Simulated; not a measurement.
# fcc Rh

The numbers are results of HSE06 (PAW), not measurements.

Settings: plane-wave cutoff 520 eV, 16×16×16 k mesh, Fermi–Dirac smearing of a width set by the program, no spin polarisation, scalar-relativistic PAW data made under PBE.

Cell (relaxed at this level):

```cif
data_Rh4
_chemical_formula_sum 'Rh4'
_space_group_name_H-M_alt 'Fm-3m'
_space_group_IT_number 225
_space_group_name_Hall '-F 4 2 3'
_cell_length_a 3.77927
_cell_length_b 3.77927
_cell_length_c 3.77927
_cell_angle_alpha 90.000
_cell_angle_beta 90.000
_cell_angle_gamma 90.000
loop_
_atom_site_label
_atom_site_type_symbol
_atom_site_symmetry_multiplicity
_atom_site_Wyckoff_symbol
_atom_site_fract_x
_atom_site_fract_y
_atom_site_fract_z
_atom_site_occupancy
Rh1 Rh 4 a 0.00000 0.00000 0.00000 1
```
(The calculation used a cell of 1 atom; values per cell refer to that cell.)

For fcc Rh, the elastic constant C11 is 473 GPa and the elastic constant C12 is 201 GPa. The elastic constant C44 is 203 GPa and the voigt–Reuss–Hill bulk modulus is 292 GPa. The voigt–Reuss–Hill shear modulus (Hill average) comes out as 173 GPa. The Young modulus is 433 GPa and the Poisson ratio comes out as 0.253.

Measured, for comparison: elastic constant C11 413 GPa, elastic constant C12 194 GPa, elastic constant C44 184 GPa (temperature not stated, no zero-point or thermal correction; as tabulated in Mehl and Papaconstantopoulos (1996), arXiv:mtrl-th/9602003). Computed (rounded) less measured: elastic constant C11 +15 %, elastic constant C12 +4 %, elastic constant C44 +10 %. A static lattice is as a rule a little smaller and stiffer than an uncorrected measurement, which can account for part of this.

Note: hybrids on metals are sensitive to the k mesh.

Elastic constants are with the ions relaxed.

The program is a quantum-chemistry and plane-wave code.
